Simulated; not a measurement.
In r²SCAN (plane waves, PAW), KTaO3 in the cubic perovskite structure (Pm-3m) relaxes to a = 3.990 Å. K has 12 nearest neighbours from 2.82 Å (cuboctahedral); Ta has 6 nearest neighbours from 2.00 Å (octahedral). Its formation energy from the elements is -2.90 eV/atom, with no fitted shifts.

The Kohn–Sham gap is 2.63 eV (indirect). The valence maximum lies at R and the conduction minimum at Γ. The screened hybrid HSE06 puts the gap at 3.57 eV. Gap from r²SCAN with spin–orbit coupling: 2.48 eV.

The bulk modulus is 209 GPa. The relaxed-ion elastic constants in GPa are C11 = 462, C12 = 82.8, C44 = 108. The elastic constants imply a Debye temperature near 621 K. Perturbation theory gives ε∞ = 4.91. Born charges are K +1.13, Ta +8.56, O -3.23 e. The phonon dispersion is unstable, down to 38i cm⁻¹. Without the LO–TO term the highest mode at Γ lies at 531 cm⁻¹. Bader charges are K +0.84, Ta +3.04, O -1.29 e.

Measured, for comparison: gap (eV) 3.64 [indirect; temperature not stated; as given in Burak Himmetoglu, Anderson Janotti, Journal of Physics Condensed Matter (2016), arXiv:1601.06205] against 2.63 (2.48 with spin–orbit coupling); HSE06 3.57; B₀ (GPa) 220 [temperature not stated; as given in S. Tinte, M. G. Stachiotti, C. O. Rodriguez et al., Physical review. B, Condensed matter (1998), arXiv:cond-mat/9809379] against 209; ε∞ 4.59 [room temperature; 300 K; as given in Yoshimasa Fujii, Tunetaro Sakudo, Journal of the Physical Society of Japan (1976), doi:10.1143/jpsj.41.888] against 4.91. The calculation is for a static lattice.

The cell was relaxed with r²SCAN under the symmetry of its start; phonons on a q-mesh show weakly imaginary modes. No spin polarisation was allowed. The references are the lowest solids computed at this level, not always the standard phases (solids in place of the gases). Scalar-relativistic: spin–orbit coupling is off unless named, which matters more the heavier the elements.

Potentials: the later of the program's two PAW sets.
